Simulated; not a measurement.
# NH (triplet): one geometry, many settings

What do other methods and options give for NH (triplet) at this geometry, and how long do they take?

The runs use an electronic-structure code, Gaussian basis; the settings change from run to run.

12 further runs of the same task are left out: 3 that didn't finish, 9 set aside as unsound or not needed.

## 1. What is computed

The geometry is an MP2(full)/6-31G* stationary point (not a proven minimum).

2 atoms, charge 0, spin multiplicity 3.

Atoms are counted from 1 here; the program's logs count them from 0.

Bond lengths: N1–H2 1.039 Å.

Geometry (Å):

```xyz
2
HN
N     0.00000    0.00000    0.00000
H     0.00000    0.00000    1.03943
```

## 2. NEVPT2(4,5)/6-31G*

Contents of in.yaml:

```yaml
crystal:
  periodic: [false, false, false]
  atoms:
    - {symbol: N, position_ang: [0.000000, 0.000000, 0.000000]}
    - {symbol: H, position_ang: [0.000000, 0.000000, 1.039430]}
basis:
  gaussian: {orbitals: "6-31G*", fitting: {mean_field: def2-universal-jkfit}}
magnetization: {spin_polarized: false, initial_magnetization: 2}
correlation: {method: sc_nevpt2, electrons: all, active_space: {window: {electrons: 4, orbitals: 5}, states: [{multiplicity: 3, weights: [0.5, 1, 1, 1]}]}}
```

Launch:

```bash
$ dft run in.yaml --threads 1 --pin off --events-out ev --progress --plain --max-ram 2502MiB
```

Output:

```text
Functional definition: HF
  name "HF"
  cite "Fock, Z. Phys. 61, 126 (1930) doi:10.1007/BF01340294"
  parent pbe
  exchange = exact_x
  correlation = 0
95 factors; integrals over basis functions are off by at most 3.0e-2 eV
mean field evaluation 1: about -1494.9977 eV, gradient 9.2e0 eV
mean field evaluation 2: about -1495.3046 eV, gradient 2.6e0 eV
mean field evaluation 4: about -1495.3226 eV, gradient 1.8e-1 eV
mean field -1495.32267952 eV, -54.9520949063 hartree, gradient 7.1e-7 eV, S^2 2.000000; 0 other end points of the search recorded, 0 dependent functions left out
reference -1495.32267952 eV, -54.9520949063 hartree; 5, 3 occupied and 12, 14 virtual orbitals, 95 factors
state -1495.37999167 eV, -54.9542010890 hartree
state -1491.65460082 eV, -54.8172955005 hartree
state -1491.32153233 eV, -54.8050554592 hartree
state -1485.57029134 eV, -54.5937012511 hartree
state -1495.37999167 eV, -54.9542010890 hartree; corrected -1498.37619856 eV, -55.0643096614 hartree
state -1491.65460082 eV, -54.8172955005 hartree; corrected -1494.38882507 eV, -54.9177763884 hartree
state -1491.32153233 eV, -54.8050554592 hartree; corrected -1494.38429790 eV, -54.9176100179 hartree
state -1485.57029134 eV, -54.5937012511 hartree; corrected -1488.22730011 eV, -54.6913445224 hartree
Total energy: -1493.19672068 eV, -54.8739673598 hartree
```

Run time: 0.45 s. Hardware: 1 thread of Intel Xeon Platinum 8488C, shared host.

From the report: 52 determinants; active occupations (of the averaged states) 1.41, 1.28, 1.01, 0.29, 0.01.

## 3. CCSDT on ROHF/6-31G*

Contents of in.yaml:

```yaml
crystal:
  periodic: [false, false, false]
  atoms:
    - {symbol: N, position_ang: [0.000000, 0.000000, 0.000000]}
    - {symbol: H, position_ang: [0.000000, 0.000000, 1.039430]}
basis:
  gaussian: {orbitals: "6-31G*"}
magnetization: {spin_polarized: false, initial_magnetization: 2}
correlation: {method: ccsdt, electrons: all}
accuracy: high
scf: {omitted_lower_state_checks: [cluster_reference]}
```

Launched as before.

Output:

```text
Functional definition: HF
  name "HF"
  cite "Fock, Z. Phys. 61, 126 (1930) doi:10.1007/BF01340294"
  parent pbe
  exchange = exact_x
  correlation = 0
these checks for a lower state are left out or cut short: cluster_reference
272 factors; integrals over basis functions are off by at most 2.6e-9 eV
mean field evaluation 1: about -1494.9980 eV, gradient 9.2e0 eV
mean field evaluation 2: about -1494.9980 eV, gradient 9.2e0 eV
mean field evaluation 4: about -1495.3215 eV, gradient 4.9e-1 eV
mean field evaluation 8: about -1495.3230 eV, gradient 1.4e-6 eV
mean field -1495.32297952 eV, -54.9521059310 hartree, gradient 7.6e-9 eV, S^2 2.000000; 0 other end points of the search recorded, 0 dependent functions left out
reference -1495.32297952 eV, -54.9521059310 hartree; 5, 3 occupied and 12, 14 virtual orbitals, 272 factors
second order -2.85158058 eV of doubles, -0.11925962 eV of singles
cycle   1  -3.37028338 eV  change   -4.0e-1 eV  update   3.6e-2
cycle   2  -3.52655842 eV  change   -1.6e-1 eV  update   1.4e-2
cycle   3  -3.53381552 eV  change   -7.3e-3 eV  update   4.6e-3
cycle   4  -3.53550640 eV  change   -1.7e-3 eV  update   2.1e-3
cycle   5  -3.53573922 eV  change   -2.3e-4 eV  update   1.1e-3
cycle   6  -3.53606135 eV  change   -3.2e-4 eV  update   5.1e-4
cycle   7  -3.53635973 eV  change   -3.0e-4 eV  update   2.0e-4
cycle   8  -3.53629473 eV  change    6.5e-5 eV  update   6.1e-5
cycle   9  -3.53627521 eV  change    2.0e-5 eV  update   1.9e-5
cycle  10  -3.53628453 eV  change   -9.3e-6 eV  update   6.5e-6
cycle  11  -3.53628188 eV  change    2.7e-6 eV  update   1.6e-6
cycle  12  -3.53628069 eV  change    1.2e-6 eV  update   5.5e-7
cycle  13  -3.53628020 eV  change    4.9e-7 eV  update   1.4e-7
cycle  14  -3.53628026 eV  change   -6.1e-8 eV  update   3.8e-8
cycle  15  -3.53628027 eV  change   -1.4e-8 eV  update   1.6e-8
cycle  16  -3.53628029 eV  change   -1.3e-8 eV  update   9.1e-9
cycle  17  -3.53628026 eV  change    2.8e-8 eV  update   8.3e-9
cycle  18  -3.53628026 eV  change    1.3e-9 eV  update   2.7e-9
cycle  19  -3.53628026 eV  change   1.0e-10 eV  update  7.4e-10
Total energy: -1498.85925977 eV, -55.0820618334 hartree
Checks for a lower state left out: cluster_reference
```

Run time: 1.2 s. Hardware: 1 thread of Intel Xeon Platinum 8488C, shared host.

From the report: correlation -3.5363 eV; T1 0.016; largest double amplitude 0.05.

## 4. CCSD on ROHF/cc-pVTZ

Contents of in.yaml:

```yaml
crystal:
  periodic: [false, false, false]
  atoms:
    - {symbol: N, position_ang: [0.000000, 0.000000, 0.000000]}
    - {symbol: H, position_ang: [0.000000, 0.000000, 1.039430]}
basis:
  gaussian: {orbitals: cc-pVTZ}
magnetization: {spin_polarized: false, initial_magnetization: 2}
correlation: {method: ccsd, electrons: outside_noble_gas}
scf: {omitted_lower_state_checks: [cluster_reference]}
```

Same command.

Output:

```text
Functional definition: HF
  name "HF"
  cite "Fock, Z. Phys. 61, 126 (1930) doi:10.1007/BF01340294"
  parent pbe
  exchange = exact_x
  correlation = 0
these checks for a lower state are left out or cut short: cluster_reference
257 factors; integrals over basis functions are off by at most 1.0e-3 eV
mean field evaluation 1: about -1495.5541 eV, gradient 9.0e0 eV
mean field evaluation 2: about -1495.5544 eV, gradient 9.0e0 eV
mean field evaluation 4: about -1495.9020 eV, gradient 6.5e-1 eV
mean field evaluation 8: about -1495.9042 eV, gradient 4.7e-4 eV
mean field -1495.90415133 eV, -54.9734636009 hartree, gradient 2.7e-6 eV, S^2 2.000000; 0 other end points of the search recorded, 0 dependent functions left out
1 core orbitals not correlated: weight in the atoms' cores, before any rotation towards them, 1.000 or more for the frozen orbitals, at most 0.000 for the correlated occupied ones
reference -1495.90415133 eV, -54.9734636009 hartree; 4, 2 occupied and 39, 41 virtual orbitals, 257 factors
second order -3.81723894 eV of doubles, -0.12620986 eV of singles
cycle   1  -4.32080239 eV  change   -3.7e-1 eV  update   3.4e-2
cycle   2  -4.43487320 eV  change   -1.1e-1 eV  update   1.2e-2
cycle   3  -4.44099929 eV  change   -6.1e-3 eV  update   3.5e-3
cycle   4  -4.44148347 eV  change   -4.8e-4 eV  update   1.4e-3
cycle   5  -4.44166798 eV  change   -1.8e-4 eV  update   5.6e-4
cycle   6  -4.44177399 eV  change   -1.1e-4 eV  update   2.1e-4
cycle   7  -4.44182586 eV  change   -5.2e-5 eV  update   9.7e-5
cycle   8  -4.44181347 eV  change    1.2e-5 eV  update   3.0e-5
cycle   9  -4.44181620 eV  change   -2.7e-6 eV  update   5.8e-6
Total energy: -1500.34596753 eV, -55.1366973355 hartree
Checks for a lower state left out: cluster_reference
```

Wall time 0.63 s (1 thread of Intel Xeon Platinum 8488C, shared host).

From the report: correlation -4.4418 eV; T1 0.018; largest double amplitude 0.04.

## 5. NEVPT4(SD)(4,5)/def2-SVP

Contents of in.yaml:

```yaml
crystal:
  periodic: [false, false, false]
  atoms:
    - {symbol: N, position_ang: [0.000000, 0.000000, 0.000000]}
    - {symbol: H, position_ang: [0.000000, 0.000000, 1.039430]}
basis:
  gaussian: {orbitals: def2-SVP}
magnetization: {spin_polarized: false, initial_magnetization: 2}
correlation: {method: fic_nevpt4_sd, electrons: outside_noble_gas, active_space: {window: {electrons: 4, orbitals: 5}, states: [{multiplicity: 3, weights: [0.5, 1, 0.5, 1]}], root: 1}}
accuracy: high
```

The command is unchanged.

Output:

```text
Functional definition: HF
  name "HF"
  cite "Fock, Z. Phys. 61, 126 (1930) doi:10.1007/BF01340294"
  parent pbe
  exchange = exact_x
  correlation = 0
341 factors; integrals over basis functions are off by at most 3.0e-9 eV
mean field evaluation 1: about -1493.7881 eV, gradient 8.8e0 eV
mean field evaluation 2: about -1493.7880 eV, gradient 8.8e0 eV
mean field evaluation 4: about -1494.1024 eV, gradient 4.7e-1 eV
mean field evaluation 8: about -1494.1039 eV, gradient 1.6e-4 eV
mean field -1494.10393212 eV, -54.9073067654 hartree, gradient 1.8e-8 eV, S^2 2.000000; 0 other end points of the search recorded, 0 dependent functions left out
reference -1494.10393212 eV, -54.9073067654 hartree; 5, 3 occupied and 14, 16 virtual orbitals, 341 factors
state -1494.07048703 eV, -54.9060776808 hartree
state -1490.56452038 eV, -54.7772357829 hartree
state -1490.20480976 eV, -54.7640166614 hartree
state -1484.81679499 eV, -54.5660107708 hartree
state -1494.07048703 eV, -54.9060776808 hartree; corrected -1497.64692338 eV, -55.0375092926 hartree
state -1490.56452038 eV, -54.7772357829 hartree; corrected -1493.75245260 eV, -54.8943901313 hartree
state -1490.20480976 eV, -54.7640166614 hartree; corrected -1493.75321120 eV, -54.8944180094 hartree
state -1484.81679499 eV, -54.5660107708 hartree; corrected -1488.11974141 eV, -54.6873918129 hartree
state -1494.39852746 eV, -54.9181329445 hartree
state -1490.21797385 eV, -54.7645004329 hartree
state -1490.07181215 eV, -54.7591290894 hartree
state -1484.95495021 eV, -54.5710878816 hartree
state -1494.39852746 eV, -54.9181329445 hartree; corrected -1497.65625746 eV, -55.0378523139 hartree
state -1490.21797385 eV, -54.7645004329 hartree; corrected -1493.75230977 eV, -54.8943848822 hartree
state -1490.07181215 eV, -54.7591290894 hartree; corrected -1493.75439086 eV, -54.8944613610 hartree
state -1484.95495021 eV, -54.5710878816 hartree; corrected -1488.12594961 eV, -54.6876199603 hartree
state -1494.39852746 eV, -54.9181329445 hartree; corrected -1497.65625746 eV, -55.0378523139 hartree
state -1490.21797385 eV, -54.7645004329 hartree; corrected -1493.75230977 eV, -54.8943848822 hartree
state -1490.07181215 eV, -54.7591290894 hartree; corrected -1493.75439086 eV, -54.8944613610 hartree
state -1484.95495021 eV, -54.5710878816 hartree; corrected -1488.12594961 eV, -54.6876199603 hartree
WARN: the results are in doubt because another end's mean lies 0.037 eV lower, and its corrected mean 0.004 eV higher
Total energy: -1493.75230977 eV, -54.8943848822 hartree
In doubt: another end's mean lies 0.037 eV lower, and its corrected mean 0.004 eV higher
```

Wall time 1.7 s (1 thread of Intel Xeon Platinum 8488C, shared host).

From the report: 52 determinants; active occupations (of the averaged states) 1.48, 1.17, 1.01, 0.34, 0.01. The program marks this result as in doubt; its last lines say why.

## 6. The runs in one table

 † marks a result that the program doubts.

```csv
level,correlated,functions,energy (eV),time
"NEVPT2(4,5)/6-31G* (mean of several states)",all,17,-1493.1967,0.45 s
CCSDT on ROHF/6-31G*,all,17,-1498.8593,1.2 s
CCSD on ROHF/cc-pVTZ,outside noble gas,44,-1500.3460,0.63 s
"NEVPT4(SD)(4,5)/def2-SVP (excited root 1 of an average) †",outside noble gas,19,-1493.7523,1.7 s
```

## 7. Outcome

| quantity | value |
| --- | --- |
| runs | 4 |
| quickest | NEVPT2(4,5)/6-31G* (mean of several states), 0.45 s |
| slowest | NEVPT4(SD)(4,5)/def2-SVP (excited root 1 of an average) †, 1.7 s |

**Reading.** Total energies in different bases, with other cores or another treatment of relativity can't be set against each other. NEVPT4(SD)(4,5)/def2-SVP (excited root 1 of an average) † took 4 times as long as NEVPT2(4,5)/6-31G* (mean of several states); the jobs differ in more than the method.
